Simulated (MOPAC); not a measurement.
Input file for MOPAC: AM1 on SiF4 (SMILES F[Si](F)(F)F), a point of a bond scan (R = 2.743 Å).

```
AM1 1SCF PRECISE CHARGE=0 THREADS=1
F4Si

F      0.75429867 1     2.02873142 1    -1.68480111 1
Si    -0.00000000 1     0.00000000 1     0.00000000 1
F     -0.55031521 1     0.60764267 1     1.33585265 1
F     -1.11927355 1    -0.85805452 1    -0.68377475 1
F      1.23856096 1    -0.90886325 1     0.31066558 1
```

The log:

```
*******************************************************************************
 **                                                                           **
 **                              MOPAC v23.2.5                                **
 **                                                                           **
 *******************************************************************************
 ** MOPAC's Digital Object Identifier: https://doi.org/10.5281/zenodo.6511958 **
 **                                                                           **
 ** Please cite the open-source release paper for use of this MOPAC version:  **
 ** J. E. Moussa and J. J. P. Stewart (2026)                                  **
 ** MOPAC: An open-source semiempirical molecular orbital program             **
 ** J. Open Source Softw., 11(119), 8025, https://doi.org/10.21105/joss.08025 **
 *******************************************************************************

                              AM1 CALCULATION RESULTS

 *******************************************************************************
 *  AM1        - The AM1 Hamiltonian to be used
 *
 *
 *
 *                 CHARGE ON SYSTEM = 0
 *
 *
 *
 *  PRECISE    - TIGHTER CRITERIA TO BE USED
 *  1SCF       - DO 1 SCF AND THEN STOP
 *  THREADS=1  - MULTI-THREADING NOT USED
 *  T=         - A TIME OF 172800.0 SECONDS REQUESTED
 *  DUMP=N     - RESTART FILE WRITTEN EVERY 7200.0 SECONDS REQUESTED
 *******************************************************************************
AM1 1SCF PRECISE CHARGE=0 THREADS=1
 F4Si

   ATOM   CHEMICAL          X               Y               Z
  NUMBER   SYMBOL      (ANGSTROMS)     (ANGSTROMS)     (ANGSTROMS)

     1       F          0.75429867  *   2.02873142  *  -1.68480111  *
     2      Si         -0.00000000  *   0.00000000  *   0.00000000  *
     3       F         -0.55031521  *   0.60764267  *   1.33585265  *
     4       F         -1.11927355  *  -0.85805452  *  -0.68377475  *
     5       F          1.23856096  *  -0.90886325  *   0.31066558  *



          CARTESIAN COORDINATES

    NO.       ATOM           X           Y           Z

     1         F          0.7543      2.0287     -1.6848
     2        Si         -0.0000      0.0000      0.0000
     3         F         -0.5503      0.6076      1.3359
     4         F         -1.1193     -0.8581     -0.6838
     5         F          1.2386     -0.9089      0.3107

  F: (AM1): M.J.S. DEWAR AND E. G. ZOEBISCH, THEOCHEM, 180, 1 (1988).
 Si: (AM1): M.J.S.DEWAR, C. JIE, ORGANOMETALLICS, 6, 1486-1490 (1987).

           Empirical Formula: F4 Si  =     5 atoms



      MOLECULAR POINT GROUP   :   C3v


      RHF CALCULATION, NO. OF DOUBLY OCCUPIED LEVELS = 16


 -------------------------------------------------------------------------------
 AM1 1SCF PRECISE CHARGE=0 THREADS=1
 F4Si



     1SCF WAS SPECIFIED, SO BFGS WAS NOT USED
     SCF FIELD WAS ACHIEVED


                              AM1 CALCULATION
                                                       MOPAC v23.2.5 Linux




          FINAL HEAT OF FORMATION =       -245.85202 KCAL/MOL =   -1028.64487 KJ/MOL


          COSMO AREA              =        108.97 SQUARE ANGSTROMS
          COSMO VOLUME            =         93.46 CUBIC ANGSTROMS

          IONIZATION POTENTIAL    =         10.313390 EV
          HOMO LUMO ENERGIES (EV) =        -10.313 -1.974
          NO. OF FILLED LEVELS    =         16
          MOLECULAR WEIGHT        =        104.0791         POINT GROUP:  C3v

          MOLECULAR DIMENSIONS (Angstroms)

            Atom       Atom       Distance
            F     3    F     1     3.58411
            F     5    F     4     2.55947
            F     4    F     3     2.01940


          SCF CALCULATIONS        =          1





   ATOM   CHEMICAL          X               Y               Z
  NUMBER   SYMBOL      (ANGSTROMS)     (ANGSTROMS)     (ANGSTROMS)

     1       F          0.75429867  *   2.02873142  *  -1.68480111  *
     2      Si         -0.00000000  *   0.00000000  *   0.00000000  *
     3       F         -0.55031521  *   0.60764267  *   1.33585265  *
     4       F         -1.11927355  *  -0.85805452  *  -0.68377475  *
     5       F          1.23856096  *  -0.90886325  *   0.31066558  *

                             CARTESIAN COORDINATES

   1    F        0.754298670     2.028731420    -1.684801110
   2   Si       -0.000000000     0.000000000     0.000000000
   3    F       -0.550315210     0.607642670     1.335852650
   4    F       -1.119273550    -0.858054520    -0.683774750
   5    F        1.238560960    -0.908863250     0.310665580


           Empirical Formula: F4 Si  =     5 atoms



      MOLECULAR POINT GROUP   :   C3v


                  EIGENVALUES
 -50.31696 -50.31696 -49.93560 -41.03979 -19.90752 -17.93036 -17.79630 -17.79630
 -16.03546 -16.03546 -15.96917 -15.88855 -15.88855 -11.15407 -11.15407 -10.31339
  -1.97432   1.16819   1.16819   1.17730


              NET ATOMIC CHARGES AND DIPOLE CONTRIBUTIONS

  ATOM NO.   TYPE          CHARGE      No. of ELECS.   s-Pop       p-Pop
    1          F          -0.530674        7.5307     1.99451     5.53617
    2         Si           1.878856        2.1211     0.67932     1.44183
    3          F          -0.449394        7.4494     1.87281     5.57658
    4          F          -0.449394        7.4494     1.87281     5.57658
    5          F          -0.449394        7.4494     1.87281     5.57658
 DIPOLE           X         Y         Z       TOTAL
 POINT-CHG.    -0.992    -2.669     2.216     3.608
 HYBRID        -0.080    -0.216     0.179     0.292
 SUM           -1.073    -2.885     2.396     3.900


          ATOMIC ORBITAL ELECTRON POPULATIONS

     Atom    s        px        py        pz
    1  F   1.99451   1.96283   1.74798   1.82536
    2 Si   0.67932   0.43393   0.51933   0.48857
    3  F   1.87281   1.90500   1.90695   1.76463
    4  F   1.87281   1.82575   1.84931   1.90152
    5  F   1.87281   1.82063   1.84122   1.91473

 **********************
 *                    *
 * JOB ENDED NORMALLY *
 *                    *
 **********************




 == MOPAC DONE ==
```

The run finished.

Cost: very roughly 0.020 core-seconds.
